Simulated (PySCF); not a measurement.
# C4H4 (triplet): electronic structure in real space

For C4H4 (triplet), the scripts below analyse its density (charges, bond critical points, surface potential), see where an electron leaves and enters and measure its response to a uniform field.

Method: levels as typed in each script, gas phase, geometry from GFN2-xTB; program: PySCF 2.14.0.

### 1 Where the work starts

SMILES `[CH]1C=C[CH]1`, 8 atoms, charge 0, spin multiplicity 3.

Bond lengths: C1–C2 1.431 Å, C1–C4 1.431 Å, C1–H5 1.070 Å, C2–C3 1.431 Å, C2–H6 1.070 Å, C3–C4 1.431 Å, C3–H7 1.070 Å, C4–H8 1.070 Å. Angles: C2–C1–C4 90.0°, C2–C1–H5 135.0°, C4–C1–H5 135.0°, C1–C2–C3 90.0°, C1–C2–H6 135.0°, C3–C2–H6 135.0°, C2–C3–C4 90.0°, C2–C3–H7 135.0°, C4–C3–H7 135.0°, C1–C4–C3 90.0°, C1–C4–H8 135.0°, C3–C4–H8 135.0°.

Coordinates:

```xyz
8

C     0.1936    0.9928    0.0000
C     0.9928   -0.1936    0.0000
C    -0.1936   -0.9928    0.0000
C    -0.9928    0.1936    0.0000
H     0.3985    2.0435    0.0000
H     2.0435   -0.3985    0.0000
H    -0.3985   -2.0435    0.0000
H    -2.0435    0.3985    0.0000
```

### 2 Density, bond paths and surface potential (PBE0/def2-svpd)

Input file input.py:

```python
import numpy as np
from pyscf import gto, scf, dft
from pyscf.scf import atom_ks, atom_hf
from scipy.linalg import block_diag

def solve(mol, dm0=None, hcore=None):
    mf = (dft.UKS if mol.spin else dft.RKS)(mol, xc='pbe0')
    mf.grids.level = 3
    mf = mf.density_fit(auxbasis='def2-universal-jkfit')
    mf.conv_tol, mf.max_cycle = 1e-8, 80
    if hcore is not None:
        mf.get_hcore = lambda *args: hcore
    mf.kernel(dm0)
    if not mf.converged:
        mf = mf.newton().run(mf.mo_coeff, mf.mo_occ, max_cycle=30)
    assert mf.converged, 'SCF not converged'
    return mf

mol = gto.M(atom='''
C      0.19363     0.99282     0.00000
C      0.99282    -0.19363     0.00000
C     -0.19363    -0.99282     0.00000
C     -0.99282     0.19363     0.00000
H      0.39854     2.04351     0.00000
H      2.04351    -0.39854     0.00000
H     -0.39854    -2.04351     0.00000
H     -2.04351     0.39854     0.00000
''', basis='def2-svpd', charge=0, spin=2, verbose=4)
mf = solve(mol)
mf.analyze()
# spherically averaged free atoms, for the promolecule
atm = atom_ks.get_atm_nrks(mol, xc='pbe0')
pro = block_diag(*[(atm[a[0]][2] * atm[a[0]][3]) @ atm[a[0]][2].T for a in mol._atom])
np.savez('result.npz', e=mf.e_tot, c=mf.mo_coeff, occ=mf.mo_occ, eps=mf.mo_energy, pro=pro, dip=mf.dip_moment(verbose=0), s2=mf.spin_square()[0])
```

Command:

```console
> OMP_NUM_THREADS=1 python input.py
```

What it wrote:

```text
[ENV] PYSCF_TMPDIR <dir>
[ENV] PYSCF_MAX_MEMORY 1375
[INPUT] verbose = 4
[INPUT] num. atoms = 8
[INPUT] num. electrons = 28
[INPUT] charge = 0
[INPUT] spin (= nelec alpha-beta = 2S) = 2
[INPUT] symmetry False subgroup None
[INPUT] Mole.unit = angstrom
[INPUT] Symbol           X                Y                Z      unit          X                Y                Z       unit  Magmom
[INPUT]  1 C      0.193630000000   0.992820000000   0.000000000000 AA    0.365907669500   1.876157890991   0.000000000000 Bohr   0.0
[INPUT]  2 C      0.992820000000  -0.193630000000   0.000000000000 AA    1.876157890991  -0.365907669500   0.000000000000 Bohr   0.0
[INPUT]  3 C     -0.193630000000  -0.992820000000   0.000000000000 AA   -0.365907669500  -1.876157890991   0.000000000000 Bohr   0.0
[INPUT]  4 C     -0.992820000000   0.193630000000   0.000000000000 AA   -1.876157890991   0.365907669500   0.000000000000 Bohr   0.0
[INPUT]  5 H      0.398540000000   2.043510000000   0.000000000000 AA    0.753131449684   3.861674232810   0.000000000000 Bohr   0.0
[INPUT]  6 H      2.043510000000  -0.398540000000   0.000000000000 AA    3.861674232810  -0.753131449684   0.000000000000 Bohr   0.0
[INPUT]  7 H     -0.398540000000  -2.043510000000   0.000000000000 AA   -0.753131449684  -3.861674232810   0.000000000000 Bohr   0.0
[INPUT]  8 H     -2.043510000000   0.398540000000   0.000000000000 AA   -3.861674232810   0.753131449684   0.000000000000 Bohr   0.0

nuclear repulsion = 100.01790782712
number of shells = 48
number of NR pGTOs = 160
number of NR cGTOs = 112
basis = def2-svpd
ecp = {}

******** <class 'pyscf.df.df_jk.DFUKS'> ********
method = DFUKS
initial guess = minao
damping factor = 0
level_shift factor = 0
DIIS = <class 'pyscf.scf.diis.CDIIS'>
diis_start_cycle = 1
diis_space = 8
diis_damp = 0
SCF conv_tol = 1e-08
SCF conv_tol_grad = None
SCF max_cycles = 80
direct_scf = False
number electrons alpha = 15  beta = 13
XC library pyscf.dft.libxc version 7.0.0
    S. Lehtola, C. Steigemann, M. J.T. Oliveira, and M. A.L. Marques.,  SoftwareX 7, 1–5 (2018)
XC functionals = pbe0
    C. Adamo and V. Barone.,  J. Chem. Phys. 110, 6158 (1999)
    M. Ernzerhof and G. E. Scuseria.,  J. Chem. Phys. 110, 5029 (1999)
radial grids:
    Treutler-Ahlrichs [JCP 102, 346 (1995); DOI:10.1063/1.469408] (M4) radial grids

becke partition: Becke, JCP 88, 2547 (1988); DOI:10.1063/1.454033
pruning grids: <function nwchem_prune at 0x7158e458dee0>
grids dens level: 3
symmetrized grids: False
atomic radii adjust function: <function treutler_atomic_radii_adjust at 0x7158e458e3e0>
small_rho_cutoff = 0
Set gradient conv threshold to 0.0001
tot grids = 95704
******** <class 'pyscf.df.df.DF'> ********
auxbasis = def2-universal-jkfit
init E= -154.962301532527
[... the frontier-level lines of each cycle are left out ...]


cycle= 1 E= -154.361088069792  delta_E= 0.601  |g|= 0.161  |ddm|= 3.56
cycle= 2 E= -154.363635673954  delta_E= -0.00255  |g|= 0.156  |ddm|= 0.869
cycle= 3 E= -154.376947277696  delta_E= -0.0133  |g|= 0.0142  |ddm|= 0.216
cycle= 4 E= -154.377068786858  delta_E= -0.000122  |g|= 0.00222  |ddm|= 0.0623
cycle= 5 E= -154.377072882466  delta_E= -4.1e-06  |g|= 0.000628  |ddm|= 0.00816
cycle= 6 E= -154.377073431997  delta_E= -5.5e-07  |g|= 9.06e-05  |ddm|= 0.00274
cycle= 7 E= -154.377073443939  delta_E= -1.19e-08  |g|= 8.36e-06  |ddm|= 0.000421
cycle= 8 E= -154.377073444028  delta_E= -8.99e-11  |g|= 8.84e-07  |ddm|= 4.4e-05
Extra cycle  E= -154.37707344403  delta_E= -1.48e-12  |g|= 2.24e-07  |ddm|= 1.03e-05
converged SCF energy = -154.37707344403  <S^2> = 2.0052263  2S+1 = 3.0034822
**** SCF Summaries ****
Total Energy =                        -154.377073444029918
Nuclear Repulsion Energy =             100.017907827120425
One-electron Energy =                 -404.321025797680534
Two-electron Energy =                  149.926044526530177
Two-electron Coulomb Energy =          172.840329533456980
DFT Exchange-Correlation Energy =      -22.914285006926818
**** MO energy ****
                             alpha | beta                alpha | beta
MO #1   energy= -10.2523007559642  | -10.2442299807066  occ= 1 | 1
MO #2   energy= -10.252029230107   | -10.2439296610731  occ= 1 | 1
MO #3   energy= -10.2520292301069  | -10.243929661073   occ= 1 | 1
MO #4   energy= -10.2515841515017  | -10.2435143524557  occ= 1 | 1
MO #5   energy= -0.919713137568805 | -0.895393111231876 occ= 1 | 1
MO #6   energy= -0.667902916286409 | -0.640819788829983 occ= 1 | 1
MO #7   energy= -0.667902916286388 | -0.640819788829958 occ= 1 | 1
MO #8   energy= -0.543649775802546 | -0.534294498416179 occ= 1 | 1
MO #9   energy= -0.532535714925193 | -0.516458607644809 occ= 1 | 1
MO #10  energy= -0.419031214332832 | -0.406463231211062 occ= 1 | 1
MO #11  energy= -0.41879518654294  | -0.371537655389975 occ= 1 | 1
MO #12  energy= -0.37989076148098  | -0.37153765538996  occ= 1 | 1
MO #13  energy= -0.379890761480961 | -0.337530526539272 occ= 1 | 1
MO #14  energy= -0.201713774575217 | -0.0645332539833463 occ= 1 | 0
MO #15  energy= -0.201713774575199 | -0.064533253983326 occ= 1 | 0
MO #16  energy= 0.0481903406963728 | 0.0541965941375788 occ= 0 | 0
MO #17  energy= 0.0485084312667008 | 0.0645594299922089 occ= 0 | 0
MO #18  energy= 0.0586899138454733 | 0.0645594299924393 occ= 0 | 0
MO #19  energy= 0.0586899138456968 | 0.0952196931819072 occ= 0 | 0
MO #20  energy= 0.0898687541256757 | 0.116130727350052  occ= 0 | 0
MO #21  energy= 0.105335220414933  | 0.119714566788847  occ= 0 | 0
MO #22  energy= 0.15401124202279   | 0.155778362189813  occ= 0 | 0
MO #23  energy= 0.160661254925199  | 0.170319408390975  occ= 0 | 0
MO #24  energy= 0.166825891747736  | 0.170319408391665  occ= 0 | 0
MO #25  energy= 0.166825891748428  | 0.172591317732389  occ= 0 | 0
MO #26  energy= 0.208900483075501  | 0.224114204990998  occ= 0 | 0
MO #27  energy= 0.208900483075815  | 0.224114204991295  occ= 0 | 0
MO #28  energy= 0.212646101569966  | 0.230183808572575  occ= 0 | 0
MO #29  energy= 0.212646101570011  | 0.230183808572634  occ= 0 | 0
MO #30  energy= 0.252814246053015  | 0.255700795656177  occ= 0 | 0
MO #31  energy= 0.271996457934315  | 0.286025405763389  occ= 0 | 0
MO #32  energy= 0.283588308837657  | 0.291661619703769  occ= 0 | 0
MO #33  energy= 0.286897374007348  | 0.308104663634539  occ= 0 | 0
MO #34  energy= 0.295073354020779  | 0.315129616155277  occ= 0 | 0
MO #35  energy= 0.326035152661874  | 0.33584631674944   occ= 0 | 0
MO #36  energy= 0.32603515266203   | 0.33584631674976   occ= 0 | 0
MO #37  energy= 0.34764830161143   | 0.352931247765815  occ= 0 | 0
MO #38  energy= 0.377818381138475  | 0.389423545929761  occ= 0 | 0
MO #39  energy= 0.377818381138598  | 0.390586093280182  occ= 0 | 0
MO #40  energy= 0.38119706961356   | 0.390586093280303  occ= 0 | 0
MO #41  energy= 0.386936135093357  | 0.393575935669832  occ= 0 | 0
MO #42  energy= 0.386936135096766  | 0.393575935673598  occ= 0 | 0
...
pop of  1 C 4dz^2     0.00028 | 0.00025
pop of  1 C 4dxz      0.00081 | 0.00002
pop of  1 C 4dx2-y2    0.00098 | 0.00103
pop of  2 C 1s        0.99993 | 0.99994
pop of  2 C 2s        0.50938 | 0.48993
pop of  2 C 3s        0.00192 | 0.00222
pop of  2 C 4s        0.00035 | 0.00039
pop of  2 C 2px       0.51188 | 0.51736
pop of  2 C 2py       0.53706 | 0.53199
pop of  2 C 2pz       0.73891 | 0.24912
pop of  2 C 3px       0.00203 | 0.00213
pop of  2 C 3py       0.00291 | 0.00307
pop of  2 C 3pz       0.00343 | 0.00000
pop of  2 C 3dxy      0.00074 | 0.00069
pop of  2 C 3dyz      0.00072 | 0.00081
pop of  2 C 3dz^2     0.00066 | 0.00132
pop of  2 C 3dxz      0.00260 | 0.00003
pop of  2 C 3dx2-y2    0.00029 | 0.00027
pop of  2 C 4dxy      0.00020 | 0.00024
pop of  2 C 4dyz      0.00081 | 0.00002
pop of  2 C 4dz^2     0.00028 | 0.00025
pop of  2 C 4dxz      0.00081 | 0.00000
pop of  2 C 4dx2-y2    0.00098 | 0.00103
pop of  3 C 1s        0.99993 | 0.99994
pop of  3 C 2s        0.50938 | 0.48993
pop of  3 C 3s        0.00192 | 0.00222
pop of  3 C 4s        0.00035 | 0.00039
pop of  3 C 2px       0.53706 | 0.53199
pop of  3 C 2py       0.51188 | 0.51736
pop of  3 C 2pz       0.73891 | 0.24912
pop of  3 C 3px       0.00291 | 0.00307
pop of  3 C 3py       0.00203 | 0.00213
pop of  3 C 3pz       0.00343 | 0.00000
pop of  3 C 3dxy      0.00074 | 0.00069
pop of  3 C 3dyz      0.00260 | 0.00003
pop of  3 C 3dz^2     0.00066 | 0.00132
pop of  3 C 3dxz      0.00072 | 0.00081
pop of  3 C 3dx2-y2    0.00029 | 0.00027
pop of  3 C 4dxy      0.00020 | 0.00024
pop of  3 C 4dyz      0.00081 | 0.00000
pop of  3 C 4dz^2     0.00028 | 0.00025
pop of  3 C 4dxz      0.00081 | 0.00002
pop of  3 C 4dx2-y2    0.00098 | 0.00103
pop of  4 H 1s        0.42629 | 0.44393
pop of  4 H 2s        0.00365 | 0.00375
pop of  4 H 2px       0.00017 | 0.00016
pop of  4 H 2py       0.00077 | 0.00081
pop of  4 H 2pz       0.00189 | 0.00002
pop of  4 H 3px       0.00032 | 0.00034
pop of  4 H 3py       0.00016 | 0.00018
pop of  4 H 3pz       0.00081 | 0.00000
pop of  5 H 1s        0.42629 | 0.44393
pop of  5 H 2s        0.00365 | 0.00375
pop of  5 H 2px       0.00077 | 0.00081
pop of  5 H 2py       0.00017 | 0.00016
pop of  5 H 2pz       0.00189 | 0.00002
pop of  5 H 3px       0.00016 | 0.00018
pop of  5 H 3py       0.00032 | 0.00034
pop of  5 H 3pz       0.00081 | 0.00000
pop of  6 H 1s        0.42629 | 0.44393
pop of  6 H 2s        0.00365 | 0.00375
pop of  6 H 2px       0.00017 | 0.00016
pop of  6 H 2py       0.00077 | 0.00081
pop of  6 H 2pz       0.00189 | 0.00002
pop of  6 H 3px       0.00032 | 0.00034
pop of  6 H 3py       0.00016 | 0.00018
pop of  6 H 3pz       0.00081 | 0.00000
pop of  7 H 1s        0.42629 | 0.44393
pop of  7 H 2s        0.00365 | 0.00375
pop of  7 H 2px       0.00077 | 0.00081
pop of  7 H 2py       0.00017 | 0.00016
pop of  7 H 2pz       0.00189 | 0.00002
pop of  7 H 3px       0.00016 | 0.00018
pop of  7 H 3py       0.00032 | 0.00034
pop of  7 H 3pz       0.00081 | 0.00000
In total            15.00000 | 13.00000
 ** Mulliken atomic charges   ( Nelec_alpha | Nelec_beta ) **
charge of  0C =     -0.11673  (     3.31593      2.80080 )
charge of  1C =     -0.11673  (     3.31593      2.80080 )
charge of  2C =     -0.11673  (     3.31593      2.80080 )
charge of  3C =     -0.11673  (     3.31593      2.80080 )
charge of  4H =      0.11673  (     0.43407      0.44920 )
charge of  5H =      0.11673  (     0.43407      0.44920 )
charge of  6H =      0.11673  (     0.43407      0.44920 )
charge of  7H =      0.11673  (     0.43407      0.44920 )
Dipole moment(X, Y, Z, Debye):  0.00000,  0.00000, -0.00000
Spherically averaged atomic KS for {'H', 'C'}

******** <class 'pyscf.scf.atom_ks.AtomSphAverageRKS'> ********
method = AtomSphAverageRKS
initial guess = vsap
damping factor = 0
level_shift factor = 0
diis_start_cycle = 1
diis_space = 12
SCF conv_tol = 1e-09
SCF conv_tol_grad = None
SCF max_cycles = 50
direct_scf = True
direct_scf_tol = 1e-13
XC library pyscf.dft.libxc version 7.0.0
    S. Lehtola, C. Steigemann, M. J.T. Oliveira, and M. A.L. Marques.,  SoftwareX 7, 1–5 (2018)
XC functionals = pbe0
    C. Adamo and V. Barone.,  J. Chem. Phys. 110, 6158 (1999)
    M. Ernzerhof and G. E. Scuseria.,  J. Chem. Phys. 110, 5029 (1999)
radial grids:
    Treutler-Ahlrichs [JCP 102, 346 (1995); DOI:10.1063/1.469408] (M4) radial grids

becke partition: Becke, JCP 88, 2547 (1988); DOI:10.1063/1.454033
pruning grids: <function nwchem_prune at 0x7158e458dee0>
grids dens level: 3
symmetrized grids: False
atomic radii adjust function: <function treutler_atomic_radii_adjust at 0x7158e458e3e0>
User specified grid scheme (100, 434)
small_rho_cutoff = 0
Set gradient conv threshold to 3.16228e-05
tot grids = 24752
init E= 62.4100731017481
cycle= 1 E= 62.3909723350471  delta_E= -0.0191  |g|=    0  |ddm|= 0.51
cycle= 2 E= 62.3867896553536  delta_E= -0.00418  |g|=    0  |ddm|= 0.257
cycle= 3 E= 62.3854322787906  delta_E= -0.00136  |g|=    0  |ddm|= 0.124
cycle= 4 E= 62.3851998980577  delta_E= -0.000232  |g|=    0  |ddm|= 0.0592
cycle= 5 E= 62.3851248634899  delta_E= -7.5e-05  |g|=    0  |ddm|= 0.0294
cycle= 6 E= 62.3851121973327  delta_E= -1.27e-05  |g|=    0  |ddm|= 0.0138
cycle= 7 E= 62.385108126193  delta_E= -4.07e-06  |g|=    0  |ddm|= 0.00687
cycle= 8 E= 62.3851074359728  delta_E= -6.9e-07  |g|=    0  |ddm|= 0.00321
cycle= 9 E= 62.3851072143693  delta_E= -2.22e-07  |g|=    0  |ddm|= 0.0016
cycle= 10 E= 62.3851071767572  delta_E= -3.76e-08  |g|=    0  |ddm|= 0.000749
cycle= 11 E= 62.3851071646846  delta_E= -1.21e-08  |g|=    0  |ddm|= 0.000374
cycle= 12 E= 62.385107162635  delta_E= -2.05e-09  |g|=    0  |ddm|= 0.000175
cycle= 13 E= 62.3851071618396  delta_E= -7.95e-10  |g|=    0  |ddm|= 5.16e-05
Extra cycle  E= 62.3851071618264  delta_E= -1.32e-11  |g|=    0  |ddm|= 1.4e-05
Atomic HF for atom  C  converged. SCF energy = 62.3851071618264

******** <class 'pyscf.scf.atom_ks.AtomSphAverageRKS'> ********
method = AtomSphAverageRKS
initial guess = vsap
damping factor = 0
level_shift factor = 0
diis_start_cycle = 1
diis_space = 12
SCF conv_tol = 1e-09
SCF conv_tol_grad = None
SCF max_cycles = 50
direct_scf = True
direct_scf_tol = 1e-13
XC library pyscf.dft.libxc version 7.0.0
    S. Lehtola, C. Steigemann, M. J.T. Oliveira, and M. A.L. Marques.,  SoftwareX 7, 1–5 (2018)
XC functionals = pbe0
    C. Adamo and V. Barone.,  J. Chem. Phys. 110, 6158 (1999)
    M. Ernzerhof and G. E. Scuseria.,  J. Chem. Phys. 110, 5029 (1999)
radial grids:
    Treutler-Ahlrichs [JCP 102, 346 (1995); DOI:10.1063/1.469408] (M4) radial grids

becke partition: Becke, JCP 88, 2547 (1988); DOI:10.1063/1.454033
pruning grids: <function nwchem_prune at 0x7158e458dee0>
grids dens level: 3
symmetrized grids: False
atomic radii adjust function: <function treutler_atomic_radii_adjust at 0x7158e458e3e0>
User specified grid scheme (100, 434)
small_rho_cutoff = 0
Set gradient conv threshold to 3.16228e-05
tot grids = 26240
init E= 99.5911850009212
cycle= 1 E= 99.5837949923621  delta_E= -0.00739  |g|=    0  |ddm|= 0.207
cycle= 2 E= 99.5837805572041  delta_E= -1.44e-05  |g|=    0  |ddm|= 0.00912
cycle= 3 E= 99.5837805017818  delta_E= -5.54e-08  |g|=    0  |ddm|= 0.000565
cycle= 4 E= 99.5837805015738  delta_E= -2.08e-10  |g|=    0  |ddm|= 3.46e-05
Extra cycle  E= 99.583780501573  delta_E= -7.82e-13  |g|=    0  |ddm|= 2.12e-06
Atomic HF for atom  H  converged. SCF energy = 99.583780501573
```

It took 7.9 s on 1 thread of Intel Xeon 6975P-C (Granite Rapids), shared host; peak memory 0.44 GiB.

The free atoms at the end serve only for the promolecule density; their printed energies are not used.

### 3 Analysis of result.npz

Deformation density: the molecule less spherical free atoms.

C1–H5, C2–H6, C3–H7 and C4–H8: +0.74 e/Å³ at the bond critical point (bond length 1.07 Å). C1–C2, C2–C3, C1–C4 and C3–C4: +0.55 e/Å³ at the bond critical point (bond length 1.43 Å). In all, 1.8 electrons are displaced relative to the promolecule.

Topology of the density (QTAIM).

8 nuclei, 8 bond, 1 ring and 0 cage critical points: 8 − 8 + 1 − 0 = 1, as the Poincaré–Hopf relation requires.

```
      bond  length (Å)  ρ (a.u.)  ∇²ρ (a.u.)     ε  H (a.u.)
C1–H5 (×4)       1.070     0.287       −1.12  0.02    −0.320
C1–C2 (×4)       1.431     0.287       −0.68  0.18    −0.260
```

Shared-shell (covalent): ρ = 0.287, ∇²ρ = −1.12, H = −0.320 a.u.

On the 0.001 a.u. surface of the density.

The lowest local ionisation energy is 8.7 eV, off the molecular plane, over C1 (2.0 Å), and at symmetry-equivalent points. For comparison, the highest occupied orbital lies at −5.5 eV.

Spin density.

Hirshfeld spin populations: C1, C2, C3 and C4 +0.46. ⟨S²⟩ = 2.00, against 2.00 for a pure state.

(Part 1 of 3 ends here.)
